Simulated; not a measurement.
**Question.** LaAlO$_{3}$ in space group R-3c (No. 167; La on 6a, Al on 6b, O on 18e) is relaxed with the unnamed program at the LDA level (PAW). What lattice parameters of the conventional cell result?

**Answer.** a = 5.302 Å, c = 12.934 Å.

**Question.** Give the free coordinates with the occupied sites.

**Answer.** In one choice of origin and axes:

```
atom  site  symmetry       x       y       z
----  ----  --------  ------  ------  ------
La      6a        32  0.0000  0.0000  0.2500
Al      6b       -3.  0.0000  0.0000  0.0000
O      18e        .2  0.4690  0.4690  0.2500
```

**Question.** Is it a metal or does it have a gap at this level?

**Answer.** A gap of 3.89 eV.

Measured, for comparison: a (Å) 5.360 [0 K or low temperature; 4 K; as given in arXiv:2109.13345] against 5.302; c (Å) 13.086 [0 K or low temperature; 4 K; as given in arXiv:2109.13345] against 12.934. The calculation is for a static lattice.

The LDA relaxation kept the symmetry of its start; phonons on a q-mesh show weakly imaginary modes. Spin–orbit coupling is left out wherever it is not named.

Potentials: the later of the program's two PAW sets.
